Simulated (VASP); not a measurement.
# Lattice constant a of bcc metals: measurement against LDA

Computed values from VASP (plane waves, PAW); cells keep the symmetry of their structure type. Static lattice, each level at its own minimum.

Here x stands for LDA a and y for measured a.

| solid | LDA a (Å) | measured a (Å) | cut-off (eV) | basis of the measured value |
|---|---|---|---|---|
| Mo | 3.116 | 3.141 | 520 | 0 K, zero-point corrected |
| W | 3.141 | 3.160 | 520 | 0 K, zero-point corrected |
| Nb | 3.247 | 3.294 | 520 | 0 K, zero-point corrected |
| Li | 3.363 | 3.449 | 520 | 0 K, zero-point corrected |
| Na | 4.052 | 4.214 | 520 | 0 K, zero-point corrected |
| Ba | 4.772 | 4.995 | 520 | 0 K, zero-point corrected |
| K | 5.046 | 5.212 | 520 | 0 K, zero-point corrected |
| Rb | 5.384 | 5.576 | 520 | 0 K, zero-point corrected |
| Cs | 5.774 | ? | 520 | 0 K, zero-point corrected |

The 8 complete rows are fitted with a straight line, y against x. With u = x - 4.0, the rows have u = -0.8840, -0.8590, -0.7530, -0.6370, 0.0520, 0.7720, 1.0460, 1.3840. Means: u 0.015125, y 4.1301. About the means, the sum of products is 6.5760 and the sum of squares of u is 6.0985; the slope is their ratio. Least squares gives y = 4.1138 + 1.07829·u. Residuals (row less fit): -0.0196, -0.0275, -0.0078, 0.0221, 0.0441, 0.0488, -0.0297, -0.0302; standard error 0.0361 (degrees of freedom: 6). The slope is 1.08 with a standard error of 0.015. Before the fit, LDA less measured has mean -0.1150, mean absolute 0.1150 and median absolute 0.1240 Å over these 8 rows.

Q: Predict the withheld y at x = 5.774 from the fit, and compare with measurement.

A: u = 1.7740, so y = 4.1138 + 1.07829 × 1.7740 = 6.0267 Å. The measured value is 6.039 Å, 0.0123 Å above the prediction (0.4 % of the range of y with Cs included). The row lies outside the fitted rows, so this is an extrapolation. From the scatter of the fitted rows alone, a prediction at this place has a standard error of 0.0461 Å, so the miss is 0.3 times that.

Plain LDA misses this row by -0.265 Å. LDA binds too strongly, so every lattice constant here comes out too short. The rows are a random draw of 9 from the 10 solids that have both values on this basis (zero-point corrected by the source), of 10 computed in this series. Not drawn: V to Ni and open 4f shells, rows kept for tests, unfit runs, cells that left their space group, values derived or compiled from fits, values whose temperature is given only as extrapolated, encyclopaedia, home-page and unnamed sources, sources from 2025 on. Measured values as quoted by these papers, many of them computational: Mo Daniel Mejia-Rodriguez et al., Physical Review B (2018), arXiv:1807.09216; W Daniel Mejia-Rodriguez et al., Physical Review B (2018), arXiv:1807.09216; Nb Daniel Mejia-Rodriguez et al., Physical Review B (2018), arXiv:1807.09216; Li Gábor I. Csonka et al., Physical Review B (2009), arXiv:0903.4037; Na Daniel Mejia-Rodriguez et al., Physical Review B (2018), arXiv:1807.09216; Ba Gábor I. Csonka et al., Physical Review B (2009), arXiv:0903.4037; K Gábor I. Csonka et al., Physical Review B (2009), arXiv:0903.4037; Rb Gábor I. Csonka et al., Physical Review B (2009), arXiv:0903.4037; Cs Gábor I. Csonka et al., Physical Review B (2009), arXiv:0903.4037.
